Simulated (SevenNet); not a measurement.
Chalcopyrite AgGaS2

Calculation: the machine-learned potential SevenNet-0 (trained on PBE and PBE+U data).

Cell (relaxed at this level):

```cif
data_Ag4Ga4S8
_chemical_formula_sum 'Ga4 Ag4 S8'
_space_group_name_H-M_alt 'I-42d'
_space_group_IT_number 122
_space_group_name_Hall 'I -4 2bw'
_cell_length_a 5.77403
_cell_length_b 5.77403
_cell_length_c 10.63329
_cell_angle_alpha 90.000
_cell_angle_beta 90.000
_cell_angle_gamma 90.000
loop_
_atom_site_label
_atom_site_type_symbol
_atom_site_symmetry_multiplicity
_atom_site_Wyckoff_symbol
_atom_site_fract_x
_atom_site_fract_y
_atom_site_fract_z
_atom_site_occupancy
Ga1 Ga 4 b 0.00000 0.00000 0.50000 1
Ag1 Ag 4 a 0.00000 0.00000 0.00000 1
S1 S 8 d 0.28601 0.25000 0.12500 1
```
(The calculation used a cell of 8 atoms; values per cell refer to that cell.)

- bulk modulus B0 = 55.7 GPa
- elastic constant C11 = 74.6 GPa
- elastic constant C12 = 48.8 GPa
- elastic constant C13 = 48.4 GPa
- elastic constant C33 = 64.9 GPa
- elastic constant C44 = 23.5 GPa
- elastic constant C66 = 22.9 GPa
- polycrystal shear modulus (Hill average) = 17.4 GPa

Measured, for comparison: elastic constant C11 87.9 GPa, elastic constant C12 58.4 GPa, elastic constant C13 59.2 GPa, elastic constant C33 75.8 GPa, elastic constant C44 24.1 GPa, elastic constant C66 30.8 GPa (temperature not stated, not corrected to a static lattice; as tabulated in Oses et al. (2018), arXiv:1811.08464); Voigt–Reuss–Hill shear modulus 19.3 GPa (temperature not stated, not corrected to a static lattice, Hill average of measured single-crystal constants; as tabulated in Oses et al. (2018), arXiv:1811.08464). Computed (rounded) less measured: elastic constant C11 -15 %, elastic constant C12 -16 %, elastic constant C13 -18 %, elastic constant C33 -14 %, elastic constant C44 -2 %, elastic constant C66 -26 %, Voigt–Reuss–Hill shear modulus -10 %.

A machine-learned potential is trained on density-functional data: it inherits that level's misses and adds fitting errors of its own.

Elastic constants are with the ions relaxed.
